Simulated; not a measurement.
# AlH₃ (singlet): from Hartree-Fock to the top rungs at distance Al1–H3 = 2.889 Å, aug-cc-pVDZ, part 2 of 2

Gaussian basis; aug-cc-pVDZ, core rule «outside noble gas», up to 5 orbitals frozen. The steps go on from the part before.

## (13) CASSCF and MRCISD+Q(relaxed), 6 electrons in 7 orbitals

Input file in.yaml:

```yaml
crystal:
  periodic: [false, false, false]
  atoms:
    - {symbol: Al, position_ang: [0.022247, -0.037701, 0.000077]}
    - {symbol: H, position_ang: [1.608023, -0.022650, -0.000006]}
    - {symbol: H, position_ang: [-1.445935, 2.450418, -0.005006]}
    - {symbol: H, position_ang: [-0.757606, -1.418546, 0.002950]}
basis:
  gaussian: {orbitals: aug-cc-pVDZ}
correlation: {method: fic_mrcisd_q_relaxed, electrons: outside_noble_gas, active_space: {window: {electrons: 6, orbitals: 7}, shells: [{species: Al, l: s, shell: 3}, {species: Al, l: p, shell: 3}, {species: H, l: s, shell: 1}]}}
```

Launch:

```console
$ dft run in.yaml --threads 1 --pin off --events-out ev --progress --plain --max-ram 4096MiB --backend cpu
```

The log of the run, shortened:

```text
Functional definition: HF
  name "HF"
  cite "Fock, Z. Phys. 61, 126 (1930) doi:10.1007/BF01340294"
  parent pbe
[...]
917 factors; integrals over basis functions are off by at most 2.3e-7 eV
[...]
mean field -6626.26645986 eV, -243.5108009552 hartree, gradient 1.6e-6 eV, S^2 0.000000; 0 other end points of the search recorded, 0 dependent functions left out; unrestricted orbitals would lower it
reference -6626.26645986 eV, -243.5108009552 hartree; 8, 8 occupied and 46, 46 virtual orbitals, 917 factors
state -6628.39546789 eV, -243.5890405570 hartree
contracted CI cycle   1: correlation 0.00000000 eV, 0.0000000000 hartree, residual 8.39e0 eV
contracted CI cycle   2: correlation -1.30406299 eV, -0.0479234310 hartree, residual 2.22e0 eV
contracted CI cycle   3: correlation -1.39219736 eV, -0.0511623092 hartree, residual 8.21e-1 eV
contracted CI cycle   4: correlation -1.40436920 eV, -0.0516096163 hartree, residual 3.41e-1 eV
contracted CI cycle   5: correlation -1.40662545 eV, -0.0516925318 hartree, residual 1.49e-1 eV
contracted CI cycle   6: correlation -1.40707436 eV, -0.0517090291 hartree, residual 6.78e-2 eV
contracted CI cycle   7: correlation -1.40717062 eV, -0.0517125664 hartree, residual 3.32e-2 eV
contracted CI cycle   8: correlation -1.40719351 eV, -0.0517134076 hartree, residual 1.54e-2 eV
contracted CI cycle   9: correlation -1.40719886 eV, -0.0517136041 hartree, residual 7.93e-3 eV
contracted CI cycle  10: correlation -1.40720013 eV, -0.0517136511 hartree, residual 3.67e-3 eV
contracted CI cycle  11: correlation -1.40720042 eV, -0.0517136616 hartree, residual 1.67e-3 eV
contracted CI cycle  12: correlation -1.40720048 eV, -0.0517136639 hartree, residual 7.39e-4 eV
state -6628.39546789 eV, -243.5890405570 hartree; corrected -6629.85635900 eV, -243.6427273151 hartree
Total energy: -6629.85635900 eV, -243.6427273151 hartree
Checks for a lower state left out: starts, orbital_swaps
```

Wall time 2.6 s (1 thread of AMD EPYC 7R13, shared host).

From the report: 321 determinants; active occupations 1.98, 1.97, 1.76, 0.25, 0.03, 0.02, 0.01.

## (14) CASSCF and NEVPT2, 6 electrons in 7 orbitals

Input file in.yaml:

```yaml
crystal:
  periodic: [false, false, false]
  atoms:
    - {symbol: Al, position_ang: [0.022247, -0.037701, 0.000077]}
    - {symbol: H, position_ang: [1.608023, -0.022650, -0.000006]}
    - {symbol: H, position_ang: [-1.445935, 2.450418, -0.005006]}
    - {symbol: H, position_ang: [-0.757606, -1.418546, 0.002950]}
basis:
  gaussian: {orbitals: aug-cc-pVDZ}
correlation: {method: sc_nevpt2, electrons: outside_noble_gas, active_space: {window: {electrons: 6, orbitals: 7}, shells: [{species: Al, l: s, shell: 3}, {species: Al, l: p, shell: 3}, {species: H, l: s, shell: 1}]}}
```

The command is unchanged.

The log of the run:

```text
Functional definition: HF
  name "HF"
  cite "Fock, Z. Phys. 61, 126 (1930) doi:10.1007/BF01340294"
  parent pbe
  exchange = exact_x
  correlation = 0
917 factors; integrals over basis functions are off by at most 2.3e-7 eV
mean field evaluation 1: about -6625.4269 eV, gradient 1.0e1 eV
mean field evaluation 2: about -6625.4265 eV, gradient 1.0e1 eV
mean field evaluation 4: about -6626.2614 eV, gradient 7.4e-1 eV
mean field evaluation 8: about -6626.2665 eV, gradient 3.6e-5 eV
mean field -6626.26645986 eV, -243.5108009552 hartree, gradient 1.6e-6 eV, S^2 0.000000; 0 other end points of the search recorded, 0 dependent functions left out; unrestricted orbitals would lower it
reference -6626.26645986 eV, -243.5108009552 hartree; 8, 8 occupied and 46, 46 virtual orbitals, 917 factors
state -6628.39546789 eV, -243.5890405570 hartree
state -6628.39546789 eV, -243.5890405570 hartree; corrected -6629.33903522 eV, -243.6237160168 hartree
Total energy: -6629.33903522 eV, -243.6237160168 hartree
Checks for a lower state left out: starts, orbital_swaps
```

Run time: 2.9 s. Hardware: 1 thread of AMD EPYC 7R13, shared host.

From the report: 321 determinants; active occupations 1.98, 1.97, 1.76, 0.25, 0.03, 0.02, 0.01.

## (15) Full CI

Changes to in.yaml since step 14:

```diff
@@ -9,2 +9,2 @@
   gaussian: {orbitals: aug-cc-pVDZ}
-correlation: {method: sc_nevpt2, electrons: outside_noble_gas, active_space: {window: {electrons: 6, orbitals: 7}, shells: [{species: Al, l: s, shell: 3}, {species: Al, l: p, shell: 3}, {species: H, l: s, shell: 1}]}}
+correlation: {method: fci, electrons: outside_noble_gas}
```

Launch:

```console
$ dft run in.yaml --threads 2 --pin off --events-out ev --progress --plain --max-ram 24576MiB --backend cuda --devices 0, --max-vram 18GiB
```

The log of the run:

```text
Functional definition: HF
  name "HF"
  cite "Fock, Z. Phys. 61, 126 (1930) doi:10.1007/BF01340294"
  parent pbe
  exchange = exact_x
  correlation = 0
917 factors; integrals over basis functions are off by at most 2.3e-7 eV
mean field evaluation 1: about -6625.4269 eV, gradient 1.0e1 eV
mean field evaluation 2: about -6625.4265 eV, gradient 1.0e1 eV
mean field evaluation 4: about -6626.2615 eV, gradient 7.4e-1 eV
mean field evaluation 8: about -6626.2665 eV, gradient 3.6e-5 eV
mean field -6626.26645986 eV, -243.5108009552 hartree, gradient 1.6e-6 eV, S^2 0.000000; 0 other end points of the search recorded, 0 dependent functions left out; unrestricted orbitals would lower it
mean field evaluation 16: about -6626.9564 eV, gradient 2.9e-1 eV
5 core orbitals not correlated: weight in the atoms' cores, before any rotation towards them, 1.000 or more for the frozen orbitals, at most 0.000 for the correlated occupied ones
reference -6626.26645986 eV, -243.5108009552 hartree; 3, 3 occupied and 46, 46 virtual orbitals, 917 factors
state -6629.83797848 eV, -243.6420518435 hartree
Total energy: -6629.83797848 eV, -243.6420518435 hartree
```

Wall time 24 s (1 × H100 (card shared with other runs) with 2 threads of AMD EPYC 7R13, shared host); peak host memory 0.87 GiB.

From the report: 85,404,472 determinants, symmetry A1.

## (16) How many determinants matter

Natural occupations of the FCI state about the gap (report; correlated orbitals 1 to 10): 1.952, 1.943, 1.756, 0.228, 0.025, 0.019, 0.015, 0.009, 0.009, 0.008. The count of effectively unpaired electrons, Σ n²(2 − n)², is 0.37; a single determinant of this spin has 0.

## (17) Misses and costs

The yardstick is full CI for this spin, exact in this basis with these frozen cores. Rows without a time come out of other runs: HF, MP2 and CCSD of CCSD(T), CCSDT of CCSDT(Q), CASSCF and MRCISD of the multireference runs.

Differences are taken before rounding.

```csv
method,energy from the lowest RHF (meV),from FCI (meV),time
RHF,0.0,+3571.5,
UHF,-693.1,+2878.4,
RMP2,-2419.7,+1151.8,
UMP2,-2429.2,+1142.3,
CISD,-3206.7,+364.9,1.7 s
RCCSD,-3450.0,+121.6,
UCCSD,-3428.1,+143.5,
RCCSD(T),-3540.0,+31.5,0.73 s
UCCSD(T),-3512.6,+58.9,4.2 s
BCCD(T),-3538.2,+33.4,1.1 s
RCCSDT,-3565.9,+5.7,
UCCSDT,-3564.3,+7.3,
RCCSDT(Q),-3570.7,+0.8,6 s
UCCSDT(Q),-3570.3,+1.3,27 s
RCCSDTQ,-3571.6,0.0,16 s (GPU)
CASSCF pair,-1256.5,+2315.0,
NEVPT2 pair,-2923.8,+647.8,0.88 s
MRCISD pair,-3459.1,+112.5,
MRCISD+Q pair,-3589.4,-17.9,4.7 s (GPU)
CASSCF valence,-2129.0,+1442.5,
NEVPT2 valence,-3072.6,+498.9,2.9 s
MRCISD valence,-3520.6,+50.9,
MRCISD+Q valence,-3572.3,-0.8,2.5 s
MRCISD+Q(relaxed) valence,-3589.9,-18.4,2.6 s
FCI,-3571.5,0,24 s (GPU)
```

Some runs used a GPU and others CPU threads alone; cost is compared among the CPU runs only.

Among the levels timed on like hardware, those that no quicker one beats, quickest first: RCCSD(T) (0.73 s, +31.5 meV); MRCISD+Q valence (2.5 s, -0.8 meV).

## (18) Results

What follows sums up all 2 parts.

| quantity | value |
| --- | --- |
| FCI below the RHF energy | -3.5715 eV |
| RMP2 from FCI | +1151.8 meV |
| UMP2 from FCI | +1142.3 meV |
| RCCSD from FCI | +121.6 meV |
| RCCSD(T) from FCI | +31.5 meV |
| UCCSD(T) from FCI | +58.9 meV |
| RCCSDT(Q) from FCI | +0.8 meV |
| UCCSDT(Q) from FCI | +1.3 meV |
| NEVPT2 pair from FCI | +647.8 meV |
| MRCISD+Q pair from FCI | -17.9 meV |
| NEVPT2 valence from FCI | +498.9 meV |
| levels within 1 kcal/mol (43 meV) | RCCSD(T), BCCD(T), RCCSDT, UCCSDT, RCCSDT(Q), UCCSDT(Q), RCCSDTQ, MRCISD+Q pair, MRCISD+Q valence, MRCISD+Q(relaxed) valence |
| T1 diagnostic | 0.039 |
| effectively unpaired electrons | 0.37 |

**Reading.** RCCSD(T) lands +31.5 meV from the yardstick (0.9 % of the correlation energy). CCSD(T) misses by +31.5 meV on the restricted determinant and by +58.9 meV on the unrestricted one; the two need not hold the same state or core. MRCISD+Q pair, MRCISD+Q(relaxed) valence fall below full CI: the +Q correction isn't variational, and the cores differ from full CI's. The occupations show some static correlation. Of the multireference levels listed MRCISD+Q valence comes nearest in total energy (-0.8 meV), which doesn't show that its space is the better one. These misses are within one basis, not against nature.

For cost: MRCISD+Q valence gets within 0.8 meV in 2.5 s; the quickest level in the cost chart, RCCSD(T), takes 0.73 s and misses by 31.5 meV.
